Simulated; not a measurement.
# SiH₅ (doublet): correlated methods under varied settings at distance H1–H2 along a hydrogen transfer = 0.983 Å

What do other methods and options give for SiH₅ (doublet) at this geometry, and how long do they take?

Computed with an electronic-structure code, Gaussian basis. Level: the settings change from run to run.

9 further runs of the same task are left out: 2 for a mislabelled method, 6 that didn't finish, 1 set aside as unsound or not needed.

### Step 1. The system

The geometry derives from fragments relaxed apart (PBE0/def2-TZVP) and kept rigid, so it is no stationary point. A hydrogen atom is moved between rigid fragments.

6 atoms, charge 0, spin multiplicity 2.

Atoms are counted from 1 here; the program's logs count them from 0.

Bond lengths: H2–Si3 1.535 Å, Si3–H4 1.486 Å, Si3–H5 1.486 Å, Si3–H6 1.486 Å. Angles: H2–Si3–H4 107.6°, H2–Si3–H5 107.6°, H2–Si3–H6 107.6°, H4–Si3–H5 111.3°, H4–Si3–H6 111.3°, H5–Si3–H6 111.3°.

Geometry (Å):

```xyz
6
H5Si
H    -2.4358    0.0000    0.0000
H    -1.4527    0.0000    0.0000
Si    0.0823    0.0000    0.0000
H     0.5322   -1.4163    0.0000
H     0.5322    0.7081   -1.2265
H     0.5322    0.7081    1.2265
```

### Step 2. BCCD on UHF/6-31++G**

Contents of in.yaml:

```yaml
crystal:
  periodic: [false, false, false]
  atoms:
    - {symbol: H, position_ang: [-2.435750, 0.000000, -0.000002]}
    - {symbol: H, position_ang: [-1.452750, 0.000000, -0.000001]}
    - {symbol: Si, position_ang: [0.082250, 0.000000, 0.000000]}
    - {symbol: H, position_ang: [0.532224, -1.416253, 0.000001]}
    - {symbol: H, position_ang: [0.532224, 0.708126, -1.226511]}
    - {symbol: H, position_ang: [0.532223, 0.708127, 1.226511]}
basis:
  gaussian: {orbitals: "6-31++G**"}
magnetization: {spin_polarized: true, initial_magnetization: 1}
correlation: {method: bccd, electrons: outside_noble_gas}
output: {forces: true}
```

Launch:

```bash
$ dft run in.yaml --threads 1 --pin off --events-out ev --progress --plain --max-ram 2393MiB
```

The program printed, cut to the lines that bear on the results:

```text
Functional definition: HF
  name "HF"
  cite "Fock, Z. Phys. 61, 126 (1930) doi:10.1007/BF01340294"
  parent pbe
[...]
476 factors; integrals over basis functions are off by at most 1.5e-3 eV
[...]
mean field -7937.61268289 eV, -291.7018857890 hartree, gradient 2.1e-6 eV, S^2 0.768577; 0 other end points of the search recorded, 0 dependent functions left out
5 core orbitals not correlated: weight in the atoms' cores, before any rotation towards them, 1.000 or more for the frozen orbitals, at most 0.000 for the correlated occupied ones
reference -7937.61268289 eV, -291.7018857890 hartree; 5, 4 occupied and 43, 44 virtual orbitals, 476 factors
second order -3.21732452 eV of doubles, -0.00000000 eV of singles
cycle   1  -3.80013613 eV  change   -5.8e-1 eV  update   5.6e-2
[...]
cycle  11  -4.02913863 eV  change   -5.4e-7 eV  update   1.7e-6
[...]
Total energy: -7941.64182152 eV, -291.8499539026 hartree
Atom 0 at    -2.435750     0.000000    -0.000002 Å, force    -0.660169     0.000000    -0.000000 eV/Å
Atom 1 at    -1.452750     0.000000    -0.000001 Å, force    -1.001697    -0.000001    -0.000001 eV/Å
Atom 2 at     0.082250     0.000000     0.000000 Å, force     1.608562    -0.000003     0.000001 eV/Å
Atom 3 at     0.532224    -1.416253     0.000001 Å, force     0.017767     0.202380    -0.000000 eV/Å
Atom 4 at     0.532224     0.708126    -1.226511 Å, force     0.017768    -0.101188     0.175263 eV/Å
Atom 5 at     0.532223     0.708127     1.226511 Å, force     0.017769    -0.101188    -0.175263 eV/Å
Dipole moment:     0.134005     0.000000     0.000000 e Å
```

Wall time 3.8 s (1 thread of Intel Xeon Platinum 8488C, shared host); peak memory 0.25 GiB.

From the report: ⟨S²⟩ of the determinant 0.769 (pure doublet: 0.75); correlation -4.0291 eV; largest double amplitude 0.03.

### Step 3. NEVPT4(SD)(1,6)/6-31G*

Changes to in.yaml since step 2:

```diff
@@ -10,5 +10,4 @@
 basis:
-  gaussian: {orbitals: "6-31++G**"}
-magnetization: {spin_polarized: true, initial_magnetization: 1}
-correlation: {method: bccd, electrons: outside_noble_gas}
-output: {forces: true}
+  gaussian: {orbitals: "6-31G*"}
+magnetization: {spin_polarized: false, initial_magnetization: 1}
+correlation: {method: fic_nevpt4_sd, electrons: valence, active_space: {window: {electrons: 1, orbitals: 6}}}
```

Same command.

The program printed:

```text
Functional definition: HF
  name "HF"
  cite "Fock, Z. Phys. 61, 126 (1930) doi:10.1007/BF01340294"
  parent pbe
  exchange = exact_x
  correlation = 0
325 factors; integrals over basis functions are off by at most 7.8e-4 eV
mean field evaluation 1: about -7936.3918 eV, gradient 9.4e0 eV
mean field evaluation 2: about -7936.4151 eV, gradient 9.4e0 eV
mean field evaluation 4: about -7937.1585 eV, gradient 9.0e-1 eV
mean field evaluation 8: about -7937.1809 eV, gradient 1.7e-1 eV
mean field -7937.18179046 eV, -291.6860507843 hartree, gradient 4.1e-6 eV, S^2 0.750000; 0 other end points of the search recorded, 0 dependent functions left out
reference -7937.18179046 eV, -291.6860507843 hartree; 10, 9 occupied and 19, 20 virtual orbitals, 325 factors
state -7937.18179046 eV, -291.6860507843 hartree
state -7937.18179046 eV, -291.6860507843 hartree; corrected -7940.40989662 eV, -291.8046814976 hartree
WARN: 5 active orbitals are nearly empty or full. The corrections depend on them more than the energy does, and are more stable in an active space without them
Total energy: -7940.40989662 eV, -291.8046814976 hartree
```

Wall time 0.69 s (1 thread of Intel Xeon Platinum 8488C, shared host).

From the report: 5 determinants; active occupations 1.00, 0.00, 0.00, 0.00, 0.00, 0.00. The report marks this result as in doubt.

### Step 4. MP2 on ROHF/STO-3G

Changes to in.yaml since step 3:

```diff
@@ -10,4 +10,5 @@
 basis:
-  gaussian: {orbitals: "6-31G*"}
+  gaussian: {orbitals: STO-3G}
 magnetization: {spin_polarized: false, initial_magnetization: 1}
-correlation: {method: fic_nevpt4_sd, electrons: valence, active_space: {window: {electrons: 1, orbitals: 6}}}
+hamiltonian: {pseudopotentials: {relativity: scalar}}
+correlation: {method: mp2, electrons: valence}
```

The command is unchanged.

The program printed:

```text
Functional definition: HF
  name "HF"
  cite "Fock, Z. Phys. 61, 126 (1930) doi:10.1007/BF01340294"
  parent pbe
  exchange = exact_x
  correlation = 0
154 factors; integrals over basis functions are off by at most 3.1e-5 eV
mean field evaluation 1: about -7858.2102 eV, gradient 7.2e0 eV
mean field evaluation 2: about -7858.2331 eV, gradient 7.2e0 eV
mean field evaluation 4: about -7858.7134 eV, gradient 8.6e-1 eV
mean field evaluation 8: about -7858.7378 eV, gradient 1.2e-4 eV
mean field -7858.73779290 eV, -288.8032870451 hartree, gradient 2.3e-6 eV, S^2 0.750000; 0 other end points of the search recorded, 0 dependent functions left out
mean field evaluation 16: about -7858.9181 eV, gradient 1.4e0 eV
5 core orbitals not correlated: weight in the atoms' cores, before any rotation towards them, 1.000 or more for the frozen orbitals, at most 0.000 for the correlated occupied ones
reference -7858.73779290 eV, -288.8032870451 hartree; 5, 4 occupied and 4, 5 virtual orbitals, 154 factors
second order -1.35672573 eV of doubles, -0.10308710 eV of singles
Total energy: -7860.19760573 eV, -288.8569341773 hartree
Relativity: scalar
```

Wall time 0.09 s (1 thread of Intel Xeon Platinum 8488C, shared host).

### Step 5. NEVPT4(SD)(7,7)/6-31G

Changes to in.yaml since step 4:

```diff
@@ -10,5 +10,5 @@
 basis:
-  gaussian: {orbitals: STO-3G}
+  gaussian: {orbitals: 6-31G, point_charges: [{charge: -1.00, position_ang: [5.078, 0.671, 0.627]}]}
 magnetization: {spin_polarized: false, initial_magnetization: 1}
-hamiltonian: {pseudopotentials: {relativity: scalar}}
-correlation: {method: mp2, electrons: valence}
+correlation: {method: fic_nevpt4_sd, electrons: outside_noble_gas, active_space: {window: {electrons: 7, orbitals: 7}}}
+scf: {lower_state_search: light}
```

Launched as before.

The program printed:

```text
Functional definition: HF
  name "HF"
  cite "Fock, Z. Phys. 61, 126 (1930) doi:10.1007/BF01340294"
  parent pbe
  exchange = exact_x
  correlation = 0
300 factors; integrals over basis functions are off by at most 5.9e-4 eV
mean field evaluation 1: about -7935.4922 eV, gradient 8.0e0 eV
mean field evaluation 2: about -7935.4959 eV, gradient 8.0e0 eV
mean field evaluation 4: about -7936.0184 eV, gradient 7.4e-1 eV
mean field evaluation 8: about -7936.0372 eV, gradient 6.4e-3 eV
mean field -7936.03718912 eV, -291.6439874610 hartree, gradient 9.9e-6 eV, S^2 0.750000; 0 other end points of the search recorded, 0 dependent functions left out
reference -7936.03718912 eV, -291.6439874610 hartree; 10, 9 occupied and 13, 14 virtual orbitals, 300 factors
state -7937.32808095 eV, -291.6914268606 hartree
state -7937.32808095 eV, -291.6914268606 hartree; corrected -7938.64307619 eV, -291.7397520444 hartree
Total energy: -7938.64307619 eV, -291.7397520444 hartree
```

It took 2.8 s on 1 thread of Intel Xeon Platinum 8488C, shared host.

From the report: 1,225 determinants; active occupations 1.98, 1.97, 1.97, 1.00, 0.03, 0.02, 0.02.

### Step 6. MP2 on UHF/STO-3G

Contents of in.yaml:

```yaml
crystal:
  periodic: [false, false, false]
  atoms:
    - {symbol: H, position_ang: [-2.435750, 0.000000, -0.000002]}
    - {symbol: H, position_ang: [-1.452750, 0.000000, -0.000001]}
    - {symbol: Si, position_ang: [0.082250, 0.000000, 0.000000]}
    - {symbol: H, position_ang: [0.532224, -1.416253, 0.000001]}
    - {symbol: H, position_ang: [0.532224, 0.708126, -1.226511]}
    - {symbol: H, position_ang: [0.532223, 0.708127, 1.226511]}
basis:
  gaussian: {orbitals: STO-3G}
magnetization: {spin_polarized: true, initial_magnetization: 1}
correlation: {method: mp2, electrons: outside_noble_gas}
```

Same command.

The program printed:

```text
Functional definition: HF
  name "HF"
  cite "Fock, Z. Phys. 61, 126 (1930) doi:10.1007/BF01340294"
  parent pbe
  exchange = exact_x
  correlation = 0
154 factors; integrals over basis functions are off by at most 3.1e-5 eV
mean field evaluation 1: about -7845.5890 eV, gradient 7.1e0 eV
mean field evaluation 2: about -7845.6122 eV, gradient 7.1e0 eV
mean field evaluation 4: about -7846.3258 eV, gradient 1.4e0 eV
mean field evaluation 8: about -7846.3620 eV, gradient 4.7e-2 eV
mean field -7846.36203887 eV, -288.3484864732 hartree, gradient 8.8e-7 eV, S^2 0.775975; 0 other end points of the search recorded, 0 dependent functions left out
5 core orbitals not correlated: weight in the atoms' cores, before any rotation towards them, 1.000 or more for the frozen orbitals, at most 0.000 for the correlated occupied ones
reference -7846.36203887 eV, -288.3484864732 hartree; 5, 4 occupied and 4, 5 virtual orbitals, 154 factors
second order -1.28186449 eV of doubles, -0.00000000 eV of singles
Total energy: -7847.64390336 eV, -288.3955941242 hartree
```

It took 0.06 s on 1 thread of Intel Xeon Platinum 8488C, shared host.

From the report: ⟨S²⟩ of the determinant 0.776 (pure doublet: 0.75).

### Step 7. HF/def2-mTZVP

Changes to in.yaml since step 6:

```diff
@@ -10,4 +10,5 @@
 basis:
-  gaussian: {orbitals: STO-3G}
-magnetization: {spin_polarized: true, initial_magnetization: 1}
-correlation: {method: mp2, electrons: outside_noble_gas}
+  gaussian: {orbitals: def2-mTZVP}
+magnetization: {spin_polarized: false, initial_magnetization: 1}
+hamiltonian: {xc: hf}
+output: {orbitals: {seedname: orbitals}}
```

The command is unchanged.

The program printed:

```text
Functional definition: HF
  name "HF"
  cite "Fock, Z. Phys. 61, 126 (1930) doi:10.1007/BF01340294"
  parent pbe
  exchange = exact_x
  correlation = 0
366 factors; integrals over basis functions are off by at most 7.1e-4 eV
mean field evaluation 1: about -7936.8376 eV, gradient 1.0e1 eV
mean field evaluation 2: about -7936.8377 eV, gradient 1.0e1 eV
mean field evaluation 4: about -7937.7071 eV, gradient 8.8e-1 eV
mean field evaluation 8: about -7937.7307 eV, gradient 2.4e-3 eV
mean field -7937.73072153 eV, -291.7062236291 hartree, gradient 2.0e-5 eV, S^2 0.750000; 0 other end points of the search recorded, 0 dependent functions left out
reference -7937.73072153 eV, -291.7062236291 hartree; 10, 9 occupied and 27, 28 virtual orbitals, 366 factors
Total energy: -7937.73072153 eV, -291.7062236291 hartree
```

Wall time 0.15 s (1 thread of Intel Xeon Platinum 8488C, shared host).

### Step 8. All runs side by side

 † marks a result that the program doubts.

| level | correlated | functions | energy (eV) | time |
| --- | --- | --- | --- | --- |
| BCCD on UHF/6-31++G** | outside noble gas | 53 | -7941.6418 | 3.8 s |
| NEVPT4(SD)(1,6)/6-31G* † | valence | 29 | -7940.4099 | 0.69 s |
| MP2 on ROHF/STO-3G (relativity set) | valence | 14 | -7860.1976 | 0.09 s |
| NEVPT4(SD)(7,7)/6-31G (beside a point charge) | outside noble gas | 23 | -7938.6431 | 2.8 s |
| MP2 on UHF/STO-3G | outside noble gas | 14 | -7847.6439 | 0.06 s |
| HF/def2-mTZVP |  | 37 | -7937.7307 | 0.15 s |

### Step 9. Results

```
quantity                         value
    runs                             6
quickest     MP2 on UHF/STO-3G, 0.06 s
 slowest  BCCD on UHF/6-31++G**, 3.8 s
```

What this shows: Total energies in different bases, with other cores or another treatment of relativity can't be set against each other. BCCD on UHF/6-31++G** took 63 times as long as MP2 on UHF/STO-3G; the jobs differ in more than the method.
